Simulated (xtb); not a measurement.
# GFN1-xTB run of O2 (oxygen)

Aim: an optimisation with harmonic vibrations of O2 (oxygen). 

Program for the calculation: xtb 6.7.1.

2 further runs of the same task are left out: 2 set aside as unsound or not needed.

### Step 1. The molecule

The species is O2 (2 atoms), meant as a triplet with charge 0. As SMILES, `O=O`. The coordinates come from a GFN2-xTB relaxation. The run starts from this shape.

Bond lengths: O1–O2 1.210 Å.

### Step 2. An optimisation with harmonic vibrations at GFN1-xTB

input.xyz

```xyz
2

O      0.516930    -0.167240     0.266250
O     -0.516930     0.167240    -0.266250
```

The run is started by

```sh
$ xtb input.xyz -u 2 --ohess vtight --gfn 1 > input.out
```

What values should one expect? Wanted: total energy at the end; dipole moment; HOMO energy; LUMO energy; bond length; dispersion energy; harmonic wavenumber; zero-point energy.

Answer, from the run:

Level: GFN1-xTB.

| quantity | value |
| --- | --- |
| total energy at the end | -9.11772 Eh |
| dipole moment | 0.00 D |
| HOMO energy (partly filled) | -13.80 eV |
| LUMO energy | 5.84 eV |
| bond length | 1.207 Å |
| dispersion energy | -0.26 kJ/mol |
| harmonic wavenumber | 1756 cm⁻¹ |
| zero-point energy | 10.5 kJ/mol |

**Reading.** At the final geometry: Bond lengths: O1–O2 1.207 Å. The one mode is real, so the shape is a minimum at this level. The measured bond length is 1.208 Å (Huber and Herzberg, Constants of Diatomic Molecules); the computed value is within 0.001 Å. The measured harmonic wavenumber is 1580 cm⁻¹ (Huber and Herzberg, Constants of Diatomic Molecules); the computed value is 176 cm⁻¹ (11 %) too high.

**Sources of the measured values.**

From Huber and Herzberg, Constants of Diatomic Molecules, for the gas: bond length 1.20752 Å; harmonic wavenumber 1580.19 cm⁻¹.

Run time: the xtb run behind this (2 atoms in its input) took 0.04 s on one thread of Intel Xeon Platinum 8375C (Ice Lake). The host was shared, so the time is rough.
